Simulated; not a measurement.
System: 1T (CdI2-type) SnS2. Method: r²SCAN (PAW).

Settings: plane-wave cutoff 560 eV, 12×12×6 k mesh (along the axes of the cell as run), Fermi–Dirac smearing 0.01 eV, scalar-relativistic PAW data made under PBE.

Properties against volume:

Shape and atoms are relaxed at each volume.

```
V (Å³/atom)  P (GPa)  direct gap at Γ (eV)  smallest gap on the k mesh (eV)  c (Å)
-----------  -------  --------------------  -------------------------------  -----
23.452          0.67                 2.475                            1.843  6.050
23.941          0.29                 2.552                            1.897  6.160
24.429          0.01                 2.630                            1.903  6.272
24.918         -0.19                 2.708                            1.909  6.387
25.406         -0.31                 2.711                            1.915  6.505
```

The fundamental gap (1.89 eV at the equilibrium volume, with added k points) lies elsewhere than Γ–Γ.

Measured, for comparison: band gap 2.18 eV (temperature not stated, not corrected to a static lattice, indirect; as tabulated in Gonzalez and Oleynik (2016), arXiv:1609.04381).

Note: the cell comes from a level without a dispersion term, which matters for the spacing of layers, chains or molecules.

Spin–orbit coupling is not included.
